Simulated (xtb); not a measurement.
xtb input (GFN2-xTB):

```bash
xtb mol.xyz --gfn 2 --ohess tight --chrg 0 --uhf 1
```
mol.xyz:
```
11

O     -0.09293616     1.58413506    -0.27562837
C     -0.18764675     0.26090034     0.25323537
H      0.69091181     1.99378133    -0.01694886
H     -0.14443364     0.33113412     1.37389043
C     -1.43345830    -0.34770234    -0.23671104
C      1.00626142    -0.50559904    -0.21611785
H      1.03064709    -0.57522038    -1.29116467
H     -2.27107150     0.31969634     0.07851533
H      1.96098667    -0.04852401     0.05744734
H     -1.57472340    -1.38052453     0.20252882
H      1.00207106    -1.56235390     0.14897172
```

Output:

```
-----------------------------------------------------------
     |                   =====================                   |
     |                           x T B                           |
     |                   =====================                   |
     |                         S. Grimme                         |
     |          Mulliken Center for Theoretical Chemistry        |
     |                    University of Bonn                     |
      -----------------------------------------------------------

   xtb is free software: you can redistribute it and/or modify it under
   the terms of the GNU Lesser General Public License as published by
   the Free Software Foundation, either version 3 of the License, or
   (at your option) any later version.

   xtb is distributed in the hope that it will be useful,
   but WITHOUT ANY WARRANTY; without even the implied warranty of
   MERCHANTABILITY or FITNESS FOR A PARTICULAR PURPOSE.  See the
   GNU Lesser General Public License for more details.

   Cite this work as:
   * C. Bannwarth, E. Caldeweyher, S. Ehlert, A. Hansen, P. Pracht,
     J. Seibert, S. Spicher, S. Grimme, WIREs Comput. Mol. Sci., 2020, 11,
     e01493. DOI: 10.1002/wcms.1493

   for GFN2-xTB:
   * C. Bannwarth, S. Ehlert and S. Grimme., J. Chem. Theory Comput., 2019,
     15, 1652-1671. DOI: 10.1021/acs.jctc.8b01176
   for GFN1-xTB:
   * S. Grimme, C. Bannwarth, P. Shushkov, J. Chem. Theory Comput., 2017,
     13, 1989-2009. DOI: 10.1021/acs.jctc.7b00118
   for GFN0-xTB:
   * P. Pracht, E. Caldeweyher, S. Ehlert, S. Grimme, ChemRxiv, 2019, preprint.
     DOI: 10.26434/chemrxiv.8326202.v1
   for GFN-FF:
   * S. Spicher and S. Grimme, Angew. Chem. Int. Ed., 2020, 59, 15665-15673.
     DOI: 10.1002/anie.202004239

   for ALPB and GBSA implicit solvation:
   * S. Ehlert, M. Stahn, S. Spicher, S. Grimme, J. Chem. Theory Comput.,
     2021, 17, 4250-4261. DOI: 10.1021/acs.jctc.1c00471

   for ddCOSMO and CPCM-X implicit solvation:
   * M. Stahn, S. Ehlert, S. Grimme, J. Phys. Chem. A,
     2023, XX, XXXX-XXXX. DOI: 10.1021/acs.jpca.3c04382

   for DFT-D4:
   * E. Caldeweyher, C. Bannwarth and S. Grimme, J. Chem. Phys., 2017,
     147, 034112. DOI: 10.1063/1.4993215
   * E. Caldeweyher, S. Ehlert, A. Hansen, H. Neugebauer, S. Spicher,
     C. Bannwarth and S. Grimme, J. Chem. Phys., 2019, 150, 154122.
     DOI: 10.1063/1.5090222
   * E. Caldeweyher, J.-M. Mewes, S. Ehlert and S. Grimme, Phys. Chem. Chem. Phys.
     2020, 22, 8499-8512. DOI: 10.1039/D0CP00502A

   for sTDA-xTB:
   * S. Grimme and C. Bannwarth, J. Chem. Phys., 2016, 145, 054103.
     DOI: 10.1063/1.4959605

   in the mass-spec context:
   * V. Asgeirsson, C. Bauer and S. Grimme, Chem. Sci., 2017, 8, 4879.
[...]
     5   6 C        8   1 H                                       1.0696307
     6   6 C        9   1 H                                       1.0891684
     5   6 C       10   1 H                                       1.0706299
     6   6 C       11   1 H                                       1.0857790

 * 4 distinct bonds (by element types)

   Z      Z             #   av. dist./Å        max./Å        min./Å
   1 H    6 C           6     1.0856847     1.1117903     1.0696307
   6 C    6 C           1     1.4711195     1.4711195     1.4711195
   1 H    8 O           1     0.9631382     0.9631382     0.9631382
   6 C    8 O           1     1.4107519     1.4107519     1.4107519

           -------------------------------------------------
          |               Frequency Printout                |
           -------------------------------------------------
 projected vibrational frequencies (cm⁻¹)
eigval :       -0.00    -0.00    -0.00     0.00     0.00     0.00
eigval :      144.80   211.28   282.55   335.98   398.91   417.40
eigval :      504.31   867.38   906.88   984.76  1023.84  1078.31
eigval :     1166.53  1220.72  1264.75  1320.60  1365.53  1389.71
eigval :     1484.69  1488.39  2703.00  3009.83  3044.72  3054.41
eigval :     3154.09  3212.04  3551.30
 reduced masses (amu)
   1:  9.59   2: 10.40   3: 13.13   4: 10.97   5: 10.62   6: 10.78   7:  1.41   8:  1.50
   9:  2.44  10:  6.49  11:  9.82  12:  6.08  13:  8.80  14:  9.47  15:  5.10  16:  4.57
  17:  7.70  18:  6.25  19:  9.05  20:  2.57  21:  3.44  22:  4.14  23:  3.94  24:  3.48
  25:  1.58  26:  1.63  27:  1.68  28:  1.73  29:  1.69  30:  1.74  31:  1.44  32:  2.15
  33:  1.87
 IR intensities (km·mol⁻¹)
   1:  2.07   2:  0.26   3:  0.40   4:  0.24   5:  0.12   6:  2.62   7:  9.55   8:  0.40
   9: 88.44  10: 40.65  11:  4.45  12: 42.46  13: 35.55  14: 16.15  15:  6.15  16:  4.47
  17: 14.04  18:  5.62  19:115.36  20: 50.89  21: 34.75  22: 14.41  23:  1.50  24:  1.44
  25:  2.52  26:  2.31  27: 76.57  28: 37.57  29: 19.09  30: 22.07  31: 12.69  32: 19.27
  33:  7.63
 Raman intensities (Ä⁴*amu⁻¹)
   1:  0.00   2:  0.00   3:  0.00   4:  0.00   5:  0.00   6:  0.00   7:  0.00   8:  0.00
   9:  0.00  10:  0.00  11:  0.00  12:  0.00  13:  0.00  14:  0.00  15:  0.00  16:  0.00
  17:  0.00  18:  0.00  19:  0.00  20:  0.00  21:  0.00  22:  0.00  23:  0.00  24:  0.00
  25:  0.00  26:  0.00  27:  0.00  28:  0.00  29:  0.00  30:  0.00  31:  0.00  32:  0.00
  33:  0.00
 output can be read by thermo (or use thermo option).
 writing <g98.out> molden fake output.
 recommended (thermochemical) frequency scaling factor: 1.0
           -------------------------------------------------
          |             Thermodynamic Functions             |
           -------------------------------------------------

c1  symmetry found (for desy threshold:  0.10E+00) used in thermo

          ...................................................
          :                      SETUP                      :
          :.................................................:
          :  # frequencies                          27      :
          :  # imaginary freq.                       0      :
          :  linear?                             false      :
Note: The following floating-point exceptions are signalling: IEEE_UNDERFLOW_FLAG IEEE_DENORMAL
normal termination of xtb
          :  only rotor calc.                    false      :
          :  symmetry                               c1      :
          :  rotational number                       1      :
          :  scaling factor                  1.0000000      :
          :  rotor cutoff                   50.0000000 cm⁻¹ :
          :  imag. cutoff                  -20.0000000 cm⁻¹ :
          :.................................................:

    mode    ω/cm⁻¹     T·S(HO)/kcal·mol⁻¹    T·S(FR)/kcal·mol⁻¹   T·S(vib)
   ------------------------------------------------------------------------
       1    144.80    -0.81678 ( 98.60%)    -0.74108 (  1.40%)    -0.81572
       2    211.28    -0.60602 ( 99.69%)    -0.62929 (  0.31%)    -0.60609
       3    282.55    -0.45264 ( 99.90%)    -0.54326 (  0.10%)    -0.45273
   ------------------------------------------------------------------------

   temp. (K)  partition function   enthalpy   heat capacity  entropy
                                   cal/mol     cal/K/mol   cal/K/mol   J/K/mol
 298.15  VIB   8.22                 1968.781     14.364     10.788
         ROT  0.442E+05              888.752      2.981     24.238
         INT  0.364E+06             2857.533     17.345     35.026
         TR   0.439E+27             1481.254      4.968     38.132
         TOT                        4338.7872    22.3127    73.1583   306.0942

       T/K    H(0)-H(T)+PV         H(T)/Eh          T*S/Eh         G(T)/Eh
   ------------------------------------------------------------------------
    298.15    0.691430E-02    0.970994E-01    0.347598E-01    0.623396E-01
   ------------------------------------------------------------------------

         :::::::::::::::::::::::::::::::::::::::::::::::::::::
         ::                  THERMODYNAMIC                  ::
         :::::::::::::::::::::::::::::::::::::::::::::::::::::
         :: total free energy         -13.897139227147 Eh   ::
         ::.................................................::
         :: total energy              -13.959478781847 Eh   ::
         :: zero point energy           0.090185106434 Eh   ::
         :: G(RRHO) w/o ZPVE           -0.027845551733 Eh   ::
         :: G(RRHO) contrib.            0.062339554701 Eh   ::
         :::::::::::::::::::::::::::::::::::::::::::::::::::::

optimized geometry written to: xtbopt.xyz

           -------------------------------------------------
          | TOTAL ENERGY              -13.959478781847 Eh   |
          | TOTAL ENTHALPY            -13.862379377831 Eh   |
          | TOTAL FREE ENERGY         -13.897139227147 Eh   |
          | GRADIENT NORM               0.000065599790 Eh/α |
          | HOMO-LUMO GAP               9.813612902167 eV   |
           -------------------------------------------------

------------------------------------------------------------------------
------------------------------------------------------------------------
 total:
 SCF:
 ANC optimizer:
 analytical hessian:
```
